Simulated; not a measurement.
## GeS (Pnma, No. 62): band gap by level of theory

The reference, 1.65 eV (measured, room temperature, no zero-point or thermal correction, our sources range from 1.58 to 1.65; as tabulated in Setten et al. (2017), arXiv:1709.07349), can also be set against levels without spin–orbit coupling, which lowers this gap by only about 0.005 eV (found with PBEsol).

| level (code) | value (eV) | cell (Å³/atom) |
|---|---|---|
| LDA | 0.73 (indirect) | 18.96 |
| PBE | 1.24 (direct) | 22.03 |
| PBE-D4 | 0.97 | 19.98 |
| PBE0 | [?] | 21.86 |
| G0W0@PBEsol+SOC | 1.58 | 20.48 |

### Question
What belongs in the gaps?

### Answer

- PBE0, value (eV): 2.38 (direct)

Computed values are for a static lattice. Spin–orbit coupling is included only where a level's name says +SOC; with heavier elements it mostly lowers gaps and can invert bands.  LDA, PBE, PBE-D4, PBE0: the gap is read on the k mesh or supercell of the run alone and can be too large. PBE-D4: the run warned that an interatomic distance lies near a switch of the dispersion term, which can move the cell. G0W0@PBEsol+SOC: filled d or f shells below the valence bands can shift G0W0 gaps through exchange with them, which wasn't tested here. G0W0@PBEsol+SOC: spin–orbit coupling enters as the shift of the gap found with a semilocal functional. Values are at the level's own relaxed cell; G0W0@PBEsol+SOC at the measured cell. Cutoffs and k meshes differ between the levels. The program's density-functional and Hartree–Fock values are scalar-relativistic unless marked +SOC, with PAW data made under PBE.
